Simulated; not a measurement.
# C₆H₅F: from a rough start to a minimum

What shape does C₆H₅F take? The plan is to relax it, check the end point by its vibrations and derive ideal-gas thermochemistry.

Program: an electronic-structure code, Gaussian basis. Level of theory: RKS PBE0-D4/def2-TZVP. These are calculated values, not measurements.

Plan: relaxation at PBE-D4/def2-SVP; relaxation at PBE0-D4/def2-TZVP; harmonic vibrations at the same level.

1 further run of the same task is left out (set aside as unsound or not needed).

**Experimental background.**

NIST CCCBDB Release 22 (SRD 101), experimental dipoles reports, for the gas of C6H5F: dipole moment 1.6 D.

The runs below are set against these values where they give the same quantity.

## 1. The starting structure

12 atoms, charge 0, spin multiplicity 1.

Atoms are counted from 1 here; the program's logs count them from 0.

Bond lengths: F1–C2 1.389 Å, C2–C3 1.404 Å, C2–C7 1.407 Å, C3–C4 1.393 Å, C3–H8 1.044 Å, C4–C5 1.358 Å, C4–H9 1.165 Å, C5–C6 1.376 Å, C5–H10 1.097 Å, C6–C7 1.412 Å, C6–H11 1.059 Å, C7–H12 1.070 Å. Angles: F1–C2–C3 120.5°, F1–C2–C7 118.2°, C3–C2–C7 121.3°, C2–C3–C4 116.6°, C2–C3–H8 118.5°, C4–C3–H8 124.3°, C3–C4–C5 123.0°, C3–C4–H9 115.9°, C5–C4–H9 120.7°, C4–C5–C6 120.2°, C4–C5–H10 118.9°, C6–C5–H10 120.7°, C5–C6–C7 119.8°, C5–C6–H11 120.7°, C7–C6–H11 119.5°, C2–C7–C6 118.6°, C2–C7–H12 120.0°, C6–C7–H12 121.4°.

The start is a force-field geometry with small random shifts, so a cheaper pass at PBE-D4/def2-SVP comes first.

## 2. Geometry optimisation, PBE-D4/def2-SVP (cheap first pass)

in.yaml reads:

```yaml
crystal:
  periodic: [false, false, false]
  atoms:
    - {symbol: F, position_ang: [0.410800, -2.725600, -0.039900]}
    - {symbol: C, position_ang: [0.175100, -1.356800, -0.028600]}
    - {symbol: C, position_ang: [-0.789600, -0.806400, 0.830500]}
    - {symbol: C, position_ang: [-0.874000, 0.584000, 0.865900]}
    - {symbol: C, position_ang: [-0.199400, 1.387800, 0.004200]}
    - {symbol: C, position_ang: [0.735800, 0.853100, -0.852000]}
    - {symbol: C, position_ang: [0.953600, -0.541800, -0.871500]}
    - {symbol: H, position_ang: [-1.290000, -1.443100, 1.489600]}
    - {symbol: H, position_ang: [-1.673000, 1.026500, 1.589800]}
    - {symbol: H, position_ang: [-0.348200, 2.473300, 0.064800]}
    - {symbol: H, position_ang: [1.305700, 1.479000, -1.488300]}
    - {symbol: H, position_ang: [1.670200, -0.985200, -1.530300]}
basis:
  gaussian: {orbitals: def2-SVP}
hamiltonian: {xc: pbe, dispersion: d4}
relax: {f_tol: 0.03, max_steps: 200}
```

Command:

```console
> dft run in.yaml --threads 4 --pin off --events-out ev --progress --plain --max-ram 10444MiB
```

The program printed, shortened:

```text
Functional definition: PBE
  name "PBE"
  cite "Perdew, Burke & Ernzerhof, Phys. Rev. Lett. 77, 3865 (1996) doi:10.1103/PhysRevLett.77.3865"
  parent pbe
[...]
1386 factors; their error is unknown
[...]
mean field -9002.57396069 eV, -330.8384908916 hartree, gradient 4.3e-5 eV, S^2 0.000000; 0 other end points of the search recorded, 0 dependent functions left out
[...]
reference -9002.57398969 eV, -330.8384919571 hartree; 25, 25 occupied and 98, 98 virtual orbitals, 1386 factors
relax step   1: F+E_penalty+E_count = -9002.87539698 eV  Δ(F+E_penalty+E_count) = +0.000e0 eV  max|allowed force component| = 3.310e0 eV/Å  Δτ_max = 0.0000 Å  (32 SCF iters, accepted)
[...]
relax step   3: F+E_penalty+E_count = -9003.20420417 eV  Δ(F+E_penalty+E_count) = -4.182e-2 eV  max|allowed force component| = 2.185e-1 eV/Å  Δτ_max = 0.0423 Å  (31 SCF iters, accepted)
[...]
relax step   4: F+E_penalty+E_count = -9003.20735056 eV  Δ(F+E_penalty+E_count) = -3.146e-3 eV  max|allowed force component| = 1.942e-2 eV/Å  Δτ_max = 0.0249 Å  (31 SCF iters, accepted)
1386 factors; their error is unknown
[...]
mean field -9002.90703175 eV, -330.8507310274 hartree, gradient 1.1e-5 eV, S^2 0.000000; 1 other end points of the search recorded, 0 dependent functions left out
[...]
reference -9002.90706159 eV, -330.8507321237 hartree; 25, 25 occupied and 98, 98 virtual orbitals, 1386 factors
Total energy: -9003.20738039 eV, -330.8617686361 hartree
Atom 0 at     0.384043    -2.686591    -0.046796 Å, force    -0.002902     0.015629    -0.000008 eV/Å
Atom 1 at     0.196207    -1.352749    -0.022124 Å, force    -0.000416     0.011365     0.000409 eV/Å
Atom 2 at    -0.747967    -0.813684     0.860893 Å, force    -0.003003    -0.000366     0.003738 eV/Å
Atom 3 at    -0.937169     0.576997     0.880934 Å, force    -0.002300    -0.004241     0.001282 eV/Å
Atom 4 at    -0.192693     1.409232     0.028946 Å, force     0.000724    -0.002746    -0.001317 eV/Å
Atom 5 at     0.748542     0.846317    -0.848550 Å, force     0.004979    -0.003701    -0.003855 eV/Å
Atom 6 at     0.950637    -0.542400    -0.880061 Å, force    -0.000009     0.000101    -0.001762 eV/Å
Atom 7 at    -1.317550    -1.489143     1.515563 Å, force     0.000915     0.008324     0.001251 eV/Å
Atom 8 at    -1.675297     1.014110     1.571015 Å, force     0.002770    -0.015564    -0.004413 eV/Å
Atom 9 at    -0.346472     2.498275     0.048286 Å, force     0.000861    -0.000870     0.002317 eV/Å
Atom 10 at     1.334096     1.495419    -1.517941 Å, force    -0.000322    -0.019416     0.003028 eV/Å
Atom 11 at     1.680624    -1.010983    -1.555965 Å, force    -0.001298     0.011485    -0.000672 eV/Å
Dipole moment:    -0.034631     0.245127     0.004503 e Å
```

Run time: 8 s. Hardware: 4 threads of Intel Xeon, shared host.

Relaxation path:

```
step  energy from step 1 (eV)  largest force component (eV/Å)
   1                   0.0000                          3.3101
   2                  -0.2870                          1.2239
   3                  -0.3288                          0.2185
   4                  -0.3320                          0.0194
```

Close pairs (by a distance rule), those that changed most:

```
  bond  before (Å)  after (Å)  change (Å)
 C4–H9       1.165      1.101      -0.064
 C3–H8       1.044      1.100      +0.056
 C4–C5       1.358      1.405      +0.047
C6–H11       1.059      1.101      +0.042
 F1–C2       1.389      1.347      -0.042
C7–H12       1.070      1.100      +0.030
 C5–C6       1.376      1.405      +0.028
 C3–C4       1.393      1.404      +0.010
```

## 3. Relaxation at PBE0-D4/def2-TZVP

in.yaml reads:

```yaml
crystal:
  periodic: [false, false, false]
  atoms:
    - {symbol: F, position_ang: [0.384043, -2.686591, -0.046796]}
    - {symbol: C, position_ang: [0.196207, -1.352749, -0.022124]}
    - {symbol: C, position_ang: [-0.747967, -0.813684, 0.860893]}
    - {symbol: C, position_ang: [-0.937169, 0.576997, 0.880934]}
    - {symbol: C, position_ang: [-0.192693, 1.409232, 0.028946]}
    - {symbol: C, position_ang: [0.748542, 0.846317, -0.848550]}
    - {symbol: C, position_ang: [0.950637, -0.542400, -0.880061]}
    - {symbol: H, position_ang: [-1.317550, -1.489143, 1.515563]}
    - {symbol: H, position_ang: [-1.675297, 1.014110, 1.571015]}
    - {symbol: H, position_ang: [-0.346472, 2.498275, 0.048286]}
    - {symbol: H, position_ang: [1.334096, 1.495419, -1.517941]}
    - {symbol: H, position_ang: [1.680624, -1.010983, -1.555965]}
basis:
  gaussian: {orbitals: def2-TZVP}
hamiltonian: {xc: pbe0, dispersion: d4}
relax: {f_tol: 0.005, max_steps: 150}
```

The command is unchanged.

The program printed, shortened:

```text
Functional definition: PBE0
  name "PBE0"
  cite "Adamo & Barone, J. Chem. Phys. 110, 6158 (1999) doi:10.1063/1.478522"
  cite "Perdew, Burke & Ernzerhof, Phys. Rev. Lett. 77, 3865 (1996) doi:10.1103/PhysRevLett.77.3865"
  parent pbe
[...]
1456 factors; their error is unknown
[...]
mean field -9013.39141894 eV, -331.2360251498 hartree, gradient 2.7e-5 eV, S^2 0.000000; 0 other end points of the search recorded, 0 dependent functions left out
[...]
reference -9013.39144844 eV, -331.2360262340 hartree; 25, 25 occupied and 222, 222 virtual orbitals, 1456 factors
relax step   1: F+E_penalty+E_count = -9013.64257256 eV  Δ(F+E_penalty+E_count) = +0.000e0 eV  max|allowed force component| = 6.663e-1 eV/Å  Δτ_max = 0.0000 Å  (30 SCF iters, accepted)
[...]
Atom 2 at    -0.739210    -0.804417     0.851275 Å, force    -0.000023    -0.001275     0.000122 eV/Å
Atom 3 at    -0.926042     0.569741     0.869950 Å, force     0.000433     0.000172    -0.000224 eV/Å
Atom 4 at    -0.190158     1.391576     0.028618 Å, force    -0.000202     0.001212    -0.000017 eV/Å
Atom 5 at     0.739674     0.835790    -0.838156 Å, force    -0.000335     0.000072     0.000348 eV/Å
Atom 6 at     0.939493    -0.536293    -0.870170 Å, force     0.000421    -0.001257    -0.000103 eV/Å
Atom 7 at    -1.301042    -1.466832     1.497955 Å, force     0.000394    -0.000369    -0.000376 eV/Å
Atom 8 at    -1.653681     0.998749     1.549002 Å, force     0.000243     0.000148    -0.000339 eV/Å
Atom 9 at    -0.341139     2.464052     0.048430 Å, force    -0.000111     0.000669    -0.000016 eV/Å
Atom 10 at     1.317189     1.473255    -1.497496 Å, force    -0.000323     0.000069     0.000304 eV/Å
Atom 11 at     1.659069    -0.994044    -1.537494 Å, force    -0.000343    -0.000468     0.000306 eV/Å
Dipole moment:    -0.042000     0.298377     0.005516 e Å
```

Run time: 25 s. Hardware: 4 threads of Intel Xeon, shared host; peak memory 0.77 GiB.

The steps of the relaxation:

```
step  energy from step 1 (eV)  largest force component (eV/Å)
   1                   0.0000                          0.6663
   2                  -0.0715                          0.2015
   3                  -0.0766                          0.0168
   4                  -0.0766                          0.0013
```

Distances of close pairs at the start and the end, largest changes first:

```
  bond  before (Å)  after (Å)  change (Å)
 C2–C7       1.401      1.381      -0.020
 C2–C3       1.401      1.381      -0.019
C6–H11       1.101      1.084      -0.017
 C5–C6       1.405      1.387      -0.017
 C4–C5       1.405      1.387      -0.017
 C4–H9       1.101      1.084      -0.017
C7–H12       1.100      1.083      -0.017
C5–H10       1.100      1.083      -0.017
```

Mulliken charges of the relaxed molecule (report file):

```
atom  value (e)
  F1      -0.19
  C2       0.28
  C3      -0.19
  C4      -0.11
  C5      -0.12
  C6      -0.11
  C7      -0.19
  H8       0.13
  H9       0.12
 H10       0.12
 H11       0.12
 H12       0.13
```

## 4. Harmonic vibrations

in.yaml reads:

```yaml
crystal:
  periodic: [false, false, false]
  atoms:
    - {symbol: F, position_ang: [0.379794, -2.656512, -0.046091]}
    - {symbol: C, position_ang: [0.193055, -1.330265, -0.021625]}
    - {symbol: C, position_ang: [-0.739210, -0.804417, 0.851275]}
    - {symbol: C, position_ang: [-0.926042, 0.569741, 0.869950]}
    - {symbol: C, position_ang: [-0.190158, 1.391576, 0.028618]}
    - {symbol: C, position_ang: [0.739674, 0.835790, -0.838156]}
    - {symbol: C, position_ang: [0.939493, -0.536293, -0.870170]}
    - {symbol: H, position_ang: [-1.301042, -1.466832, 1.497955]}
    - {symbol: H, position_ang: [-1.653681, 0.998749, 1.549002]}
    - {symbol: H, position_ang: [-0.341139, 2.464052, 0.048430]}
    - {symbol: H, position_ang: [1.317189, 1.473255, -1.497496]}
    - {symbol: H, position_ang: [1.659069, -0.994044, -1.537494]}
basis:
  gaussian: {orbitals: def2-TZVP}
hamiltonian: {xc: pbe0, dispersion: d4}
phonons: {temperatures: {t_min: 298.15, t_max: 900, t_step: 200}}
```

The command is unchanged.

The program printed, shortened:

```text
Functional definition: PBE0
  name "PBE0"
  cite "Adamo & Barone, J. Chem. Phys. 110, 6158 (1999) doi:10.1063/1.478522"
  cite "Perdew, Burke & Ernzerhof, Phys. Rev. Lett. 77, 3865 (1996) doi:10.1103/PhysRevLett.77.3865"
  parent pbe
[...]
1456 factors; their error is unknown
[...]
mean field -9013.46593537 eV, -331.2387635783 hartree, gradient 8.6e-6 eV, S^2 0.000000; 0 other end points of the search recorded, 0 dependent functions left out
[...]
reference -9013.46596460 eV, -331.2387646525 hartree; 25, 25 occupied and 222, 222 virtual orbitals, 1456 factors
[...]
1456 factors; their error is unknown
mean field -9013.46592297 eV, -331.2387631227 hartree, gradient 3.7e-6 eV, S^2 0.000000; 0 other end points of the search recorded, 0 dependent functions left out
[...]
reference -9013.46595221 eV, -331.2387641969 hartree; 25, 25 occupied and 222, 222 virtual orbitals, 1456 factors
[...]
Atom 5 at     0.739674     0.835790    -0.838156 Å, force    -0.000374     0.000035     0.000388 eV/Å
Atom 6 at     0.939493    -0.536293    -0.870170 Å, force     0.000436    -0.001254    -0.000116 eV/Å
Atom 7 at    -1.301042    -1.466832     1.497955 Å, force     0.000385    -0.000378    -0.000369 eV/Å
Atom 8 at    -1.653681     0.998749     1.549002 Å, force     0.000254     0.000138    -0.000349 eV/Å
Atom 9 at    -0.341139     2.464052     0.048430 Å, force    -0.000114     0.000655    -0.000013 eV/Å
Atom 10 at     1.317189     1.473255    -1.497496 Å, force    -0.000303     0.000092     0.000282 eV/Å
Atom 11 at     1.659069    -0.994044    -1.537494 Å, force    -0.000356    -0.000460     0.000317 eV/Å
Dipole moment:    -0.042000     0.298376     0.005516 e Å
Vibrations: 239.13 410.78 423.63 513.70 526.09 624.59 700.02 771.86 834.61 837.17 915.19 964.47 971.73 1025.78 1049.59 1096.52 1177.08 1177.70 1276.61 1327.89 1372.65 1497.28 1539.47 1666.93 1670.84 3193.70 3202.31 3215.24 3223.07 3225.47 cm⁻¹, zero-point energy 2.521285 eV
```

It took 4.7 min on 4 threads of Intel Xeon, shared host; peak memory 0.79 GiB.

Motions are named by where the mode's potential energy lies. Wavenumbers, unscaled:

```
mode  cm⁻¹                 motion
   1   239                torsion
   2   411                   bend
   3   424                torsion
   4   514                torsion
   5   526                   bend
   6   625                   bend
   7   700                torsion
   8   772                torsion
   9   835  bend with C–C stretch
  10   837                torsion
  11   915                torsion
  12   964                torsion
  13   972                torsion
  14  1026  bend with C–C stretch
  15  1050  bend with C–C stretch
  16  1097                   bend
  17  1177                   bend
  18  1178                   bend
  19  1277  C–F stretch with bend
  20  1328                   bend
  21  1373            C–C stretch
  22  1497                   bend
  23  1539  bend with C–C stretch
  24  1667            C–C stretch
  25  1671            C–C stretch
  26  3194            C–H stretch
  27  3202            C–H stretch
  28  3215            C–H stretch
  29  3223            C–H stretch
  30  3225            C–H stretch
```

Ideal gas, rigid rotor and harmonic oscillator at 298.15 K and 1 bar, with symmetry number 2:

```
                term            value
   zero-point energy     243.3 kJ/mol
          H(298) − E     259.2 kJ/mol
entropy, translation  165.8 J/(mol K)
   entropy, rotation  106.8 J/(mol K)
  entropy, vibration   28.9 J/(mol K)
      entropy, total  301.5 J/(mol K)
```

## 5. Summary of results

| quantity | value |
| --- | --- |
| point group | C2v |
| steps | 4 + 4 |
| shift from the start (rms) | 0.039 Å |
| total energy | -9013.7192 eV |
| dispersion term | -253 meV |
| dipole moment | 1.45 D |
| lowest, highest wavenumber | 239, 3225 cm⁻¹ |
| zero-point energy | 243.3 kJ/mol |
| entropy at 298.15 K | 301.5 J/(mol K) |

The relaxed geometry lies 0.04 Å (rms) from the start; the bond that changed most is C4–H9, from 1.165 to 1.084 Å. No mode is imaginary: a true minimum at this level. The stiffest mode, 3225 cm⁻¹, is a C–H stretch. Harmonic hybrid wavenumbers usually lie a few per cent above measured fundamentals. The largest Mulliken charge, +0.28 e, sits on C2.

Measured value: 1.6 D (NIST CCCBDB Release 22 (SRD 101), experimental dipoles); the calculated dipole, 1.45 D, differs by -0.15 D.
